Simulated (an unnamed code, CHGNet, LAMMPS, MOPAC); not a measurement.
How well does each level of theory give the equilibrium lattice constant a of zinc-blende ZnS?

Reference value: 5.41 Å (measured, room temperature, no zero-point or thermal correction; as tabulated in Albrecht et al. (1997), arXiv:cond-mat/9706128).

| level (code) | value (Å) |
|---|---|
| Stillinger–Weber CdTeZnSeHgS0.sw (LAMMPS) | 5.406 |
| MNDO semi-empirical Hartree-Fock (MOPAC) | 5.427 |
| CHGNet-r²SCAN | 5.388 |
| LDA (unnamed code) | … |
| PBE (unnamed code) | … |
| PBE-D4 (unnamed code) | 5.377 |
| r²SCAN+rVV10 (unnamed code) | 5.368 |
| r²SCANh (unnamed code) | 5.391 |
| Hartree–Fock (unnamed code) | … |

Question: Some entries are withheld; supply them.

Answer: 
- LDA (unnamed code), value (Å): 5.296
- PBE (unnamed code), value (Å): 5.443
- Hartree–Fock (unnamed code), value (Å): 5.588

Differences against the reference: Stillinger–Weber CdTeZnSeHgS0.sw -0.07 %, MNDO semi-empirical Hartree-Fock (MOPAC) +0.31 %, CHGNet-r²SCAN -0.41 %, LDA -2.11 %, PBE +0.61 %, PBE-D4 -0.61 %, r²SCAN+rVV10 -0.78 %, r²SCANh -0.35 %, Hartree–Fock +3.29 %.

Leaving aside Stillinger–Weber CdTeZnSeHgS0.sw (doubt noted below): The reference is not for a static lattice or low temperature, so close values are not ranked against it. Off by more than 1.25 %, or 1.75 % on the side where a correction would as a rule narrow the miss (bounds picked here): Hartree–Fock (+3.29 %), LDA (-2.11 %).

Published values of wave-function and many-body methods: 5.591 Å (published HF value, static lattice; Albrecht et al. (1997), arXiv:cond-mat/9706128).

The reference isn't brought to a static lattice, while the calculations are for one, so the differences are not the levels' errors alone. A static lattice is as a rule a little smaller than the measured one.  Stillinger–Weber CdTeZnSeHgS0.sw: the potential file covers more elements than this solid holds. MNDO semi-empirical Hartree-Fock (MOPAC): the method was fitted mainly to molecules. MNDO semi-empirical Hartree-Fock (MOPAC): the run uses a supercell at the zone centre in place of a k mesh. Hartree–Fock: the cell's volume is over a tenth larger than the measured one. This is the level's own overestimate, as the published Hartree–Fock value of 5.591 Å is nearly the same. Cutoffs and k meshes differ between the levels. The unnamed code's density-functional and Hartree–Fock values are scalar-relativistic unless marked +SOC, with PAW data made under PBE.

Empirical potentials (Stillinger–Weber CdTeZnSeHgS0.sw) are fitted to chosen data: where that held the value shown, agreement is built in, and what lay outside the fit can be far off. Machine-learned potentials (CHGNet-r²SCAN) are trained on DFT data: a solid inside that data is no test of them.

Differences are worked out from the printed values.
